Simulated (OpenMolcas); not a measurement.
# TPSS/def2-TZVP run of CH2Cl2 (dichloromethane)

What is the vertical singlet–triplet gap of CH2Cl2 (dichloromethane) at TPSS/def2-TZVP? 

Program for the calculation: OpenMolcas 26.06.

**Measured values to compare with.**

From NIST CCCBDB, for the gas: dipole moment 1.6 D.

How close the calculation comes is told below.

### 1 The system as given

CH2Cl2: 5 atoms, total charge 0, spin state singlet. SMILES: `ClCCl`. The coordinates come from a PBE0-D4/def2-TZVP relaxation.

Bond lengths: Cl1–C2 1.762 Å, C2–Cl3 1.762 Å, C2–H4 1.086 Å, C2–H5 1.086 Å. Angles: Cl1–C2–Cl3 112.9°, Cl1–C2–H4 108.1°, Cl1–C2–H5 108.1°, Cl3–C2–H4 108.1°, Cl3–C2–H5 108.1°, H4–C2–H5 111.4°.

### 2 The energy at TPSS/def2-TZVP

Contents of job.input:

```
&GATEWAY
BasLib
$CurrDir
Coord
5
bohr
Cl     3.08167088    -0.63999355     0.50145772
C     -0.19103241    -0.15622366     0.11884488
Cl    -0.89614592     2.42725872    -1.86092670
H     -0.99212511    -1.84569551    -0.72582491
H     -1.00232963     0.21467289     1.96646790
Basis
def2-TZVP
Group
NoSym
&SEWARD
GridInput
Grid=UltraFine
End of Grid
&SCF
KSDFT
2
1.0 MGGA_X_TPSS
1.0 MGGA_C_TPSS
PrOrbitals
1 1
```

The basis set def2-TZVP is read from a file made from the Basis Set Exchange's data (not shown).

Launch:

```
$ export MOLCAS_MEM=1860
$ pymolcas job.input > job.log
```

The log of the run:

```text
--- Start Module: gateway ---
[...]
--- Stop Module: gateway /rc=_RC_ALL_IS_WELL_ ---
--- Start Module: seward ---
[...]
      Basis functions          117
--- Stop Module: seward /rc=_RC_ALL_IS_WELL_ ---
[...]
--- Start Module: scf ---
[...]
       Convergence after  12 Iterations
[...]
::    Total KS-DFT energy                            -959.7960180352
[...]
      Total spin, S                                     0.0000000000
[...]
      Total electronic charge=   42.000000
      Total            charge=   -0.000000
[...]
      Dipole Moment (debye):
      Origin of the operator (angstrom)=    0.4546    0.3718   -0.2828
                   X= -1.1413E+00               Y= -9.3338E-01               Z=  7.0998E-01           Total=  1.6364E+00
      Quadrupole Moment (debye*angstrom):
[...]
--- Stop Module: scf /rc=_RC_ALL_IS_WELL_ ---
[...]
```

Run time: 42 s. Hardware: 1 thread of Arm Neoverse V1, shared host; peak memory 0.72 GiB.

### 3 The triplet, same level

Contents of job.inp:

```
&GATEWAY
BasLib=$CurrDir
Coord
5
bohr
Cl     3.08167088    -0.63999355     0.50145772
C     -0.19103241    -0.15622366     0.11884488
Cl    -0.89614592     2.42725872    -1.86092670
H     -0.99212511    -1.84569551    -0.72582491
H     -1.00232963     0.21467289     1.96646790
Basis=def2-TZVP
Group=NoSym
&SEWARD
GridInput
Grid=UltraFine
End of Grid
&SCF
UHF
Spin=3
KSDFT=2
1.0 MGGA_X_TPSS
1.0 MGGA_C_TPSS
PrOrbitals=1 1
```

The basis set def2-TZVP is read from a file made from the Basis Set Exchange's data (not shown).

Launch:

```
$ export MOLCAS_MEM=1860
$ pymolcas job.inp > job.log
```

The log of the run:

```text
--- Start Module: gateway ---
[...]
--- Stop Module: gateway /rc=_RC_ALL_IS_WELL_ ---
--- Start Module: seward ---
[...]
      Basis functions          117
--- Stop Module: seward /rc=_RC_ALL_IS_WELL_ ---
[...]
--- Start Module: scf ---
[...]
       Convergence after  26 Iterations
[...]
::    Total KS-DFT energy                            -959.5700993897
[...]
      Total spin, S                                     1.0012439252
[...]
      Total electronic charge=   42.000000
      Total            charge=   -0.000000
[...]
      Dipole Moment (debye):
      Origin of the operator (angstrom)=    0.4546    0.3718   -0.2828
                   X= -8.8698E-01               Y= -7.2536E-01               Z=  5.5174E-01           Total=  1.2717E+00
      Quadrupole Moment (debye*angstrom):
[...]
--- Stop Module: scf /rc=_RC_ALL_IS_WELL_ ---
[...]
```

It took 2.1 min on 1 thread of Arm Neoverse V1, shared host; peak memory 0.72 GiB.

### 4 Summary of results

At TPSS/def2-TZVP:

| quantity | value |
| --- | --- |
| singlet: total energy | -959.79602 Eh |
| singlet: dipole moment | 1.64 D |
| singlet: HOMO energy | -7.39 eV |
| singlet: LUMO energy | -0.93 eV |
| singlet: HOMO–LUMO gap | 6.46 eV |
| triplet: total energy | -959.57010 Eh |
| triplet: dipole moment | 1.27 D |
| triplet: HOMO energy (highest over α and β) | -1.37 eV |
| triplet: ⟨S²⟩ | 2.004 |
| vertical energy of the triplet above the singlet | 6.148 eV |

This program's gradients are faulty for this kind of reference, so any forces in the log (triplet) can't be trusted; the energy can. At this shape the triplet lies 6.15 eV (142 kcal/mol) above the singlet. Mulliken charges (singlet) run from -0.11 on Cl1 to +0.16 on H4. At TPSS/def2-TZVP: Experiment gives 1.60 D for the dipole moment (NIST CCCBDB), so the computed value is 0.04 D (2.3 %) too high. Mulliken charges (triplet) run from -0.18 on C2 to +0.15 on H4; they depend strongly on the basis.
